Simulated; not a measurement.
# BSiHO (triplet): trial inputs and their diagnosis at distance O2–Si3 = 1.506 Å

3 inputs are run for BSiHO (triplet) as typed; the log has to tell whether the result can be used and what must change.

Computed with an electronic-structure code, Gaussian basis. Level: the settings change from run to run.

13 further runs of the same task are left out: 12 that didn't finish, 1 set aside as unsound or not needed.

## (1) What is computed

The geometry derives from a PBE0/def2-TZVP stationary point (not a proven minimum). One bond is set to the value named and the two fragments are kept rigid.

4 atoms, charge 0, spin multiplicity 3.

Atoms are counted from 1 here; the program's logs count them from 0.

Bond lengths: B1–O2 1.301 Å, B1–H4 1.196 Å, O2–Si3 1.506 Å. Angles: O2–B1–H4 128.4°, B1–O2–Si3 176.8°.

Geometry (Å):

```xyz
4
BHOSi
B     0.0000   -0.2883    0.8179
O     0.0000   -0.1703   -0.4780
Si    0.0000   -0.1188   -1.9832
H     0.0000    0.5774    1.6433
```

## (2) Try 1

The input, in.yaml:

```yaml
crystal:
  periodic: [false, false, false]
  atoms:
    - {symbol: B, position_ang: [0.299982, 0.129695, -0.478032]}
    - {symbol: O, position_ang: [-0.000018, -0.170305, -0.478032]}
    - {symbol: Si, position_ang: [0.000001, -0.118825, -1.983152]}
    - {symbol: H, position_ang: [0.000004, 0.577418, 1.643323]}
basis:
  gaussian: {orbitals: cc-pVDZ}
magnetization: {spin_polarized: false, initial_magnetization: 2}
hamiltonian: {xc: hf}
accuracy: high
output: {orbitals: {seedname: orbitals}}
```

Launch:

```
$ dft run in.yaml --threads 1 --pin off --events-out ev --progress --plain --max-ram 2393MiB
```

Log:

```text
Functional definition: HF
  name "HF"
  cite "Fock, Z. Phys. 61, 126 (1930) doi:10.1007/BF01340294"
  parent pbe
  exchange = exact_x
  correlation = 0
1028 factors; integrals over basis functions are off by at most 3.7e-9 eV
mean field evaluation 1: about -10348.7473 eV, gradient 4.1e1 eV
mean field evaluation 2: about -10349.1705 eV, gradient 4.0e1 eV
mean field evaluation 4: about -10353.0048 eV, gradient 1.4e1 eV
mean field evaluation 8: about -10354.0204 eV, gradient 1.2e0 eV
mean field evaluation 16: about -10354.1007 eV, gradient 1.8e-4 eV
mean field evaluation 32: about -10353.5969 eV, gradient 2.2e0 eV
mean field evaluation 64: about -10352.2183 eV, gradient 1.2e1 eV
mean field -10354.10072446 eV, -380.5061833624 hartree, gradient 8.6e-8 eV, S^2 2.000000; 0 other end points of the search recorded, 0 dependent functions left out
reference -10354.10072446 eV, -380.5061833624 hartree; 15, 13 occupied and 36, 38 virtual orbitals, 1028 factors
Total energy: -10354.10072446 eV, -380.5061833624 hartree
```

Wall time 3.7 s (1 thread of Intel Xeon at 2.50GHz, shared host).

What is wrong: The run converged, which proves nothing about the input. One atom lies on top of another. The shortest distance is 0.42 Å, against 1.20 Å in the geometry of step 1. Its energy belongs to another geometry. Fix: restore its position.

## (3) Try 2

The input, in.yaml:

```yaml
crystal:
  periodic: [false, false, false]
  atoms:
    - {symbol: B, position_ang: [0.000012, -0.288289, 0.817860]}
    - {symbol: O, position_ang: [-0.000018, -0.170305, -0.478032]}
    - {symbol: Si, position_ang: [0.000001, -0.118825, -1.983152]}
    - {symbol: H, position_ang: [0.000004, 0.577418, 1.643323]}
basis:
  gaussian: {orbitals: "6-31G*"}
magnetization: {spin_polarized: true, initial_magnetization: 3}
correlation: {method: bccd_t, electrons: outside_noble_gas}
```

Launched as before.

Log:

```text
Error: a molecule whose nuclei and cores have a total charge of 28 cannot have a net charge of 0 together with 3 unpaired electrons
```

Run time: 0.03 s. Hardware: 1 thread of Intel Xeon at 2.50GHz, shared host.

What is wrong: The run was refused. The number of unpaired electrons doesn't fit the electron count. To mend it, make charge and initial_magnetization agree.

## (4) Try 3

The input, in.yaml:

```yaml
crystal:
  periodic: [false, false, false]
  atoms:
    - {symbol: B, position_ang: [0.000012, -0.288289, 0.817860]}
    - {symbol: O, position_ang: [-0.000018, -0.170305, -0.478032]}
    - {symbol: Si, position_ang: [0.000001, -0.118825, -1.983152]}
    - {symbol: H, position_ang: [0.000004, 0.577418, 1.643323]}
basis:
  gaussian: {orbitals: cc-pVDZ}
magnetization: {spin_polarized: false, initial_magnetization: 2}
hamiltonian: {xc: pbe}
correlation: {active_space: {window: {electrons: 4, orbitals: 4}}}
```

Launched as before.

Log:

```text
Error: invalid value for `correlation.active_space`: it starts from restricted Hartree–Fock orbitals; set hamiltonian.xc: hf without magnetization.spin_polarized
```

Run time: 0.03 s. Hardware: 1 thread of Intel Xeon at 2.50GHz, shared host.

Diagnosis: The run was refused. An active space is asked on a functional's orbitals. To mend it, start from Hartree-Fock.

## (5) How the runs ended

| try | level | ended | cause | time |
| --- | --- | --- | --- | --- |
| 1 | HF/cc-pVDZ | converged | one atom lies on top of another | 3.7 s |
| 2 | BCCD(T) on UHF/6-31G* | refused | the number of unpaired electrons doesn't fit the electron count | 0.03 s |
| 3 | CASSCF(4,4)/cc-pVDZ | refused | an active space is asked on a functional's orbitals | 0.03 s |

1 converged, 2 refused. The input that converges on a wrong geometry or spin is the dangerous one: no error points at it, so geometry and ⟨S²⟩ have to be checked.
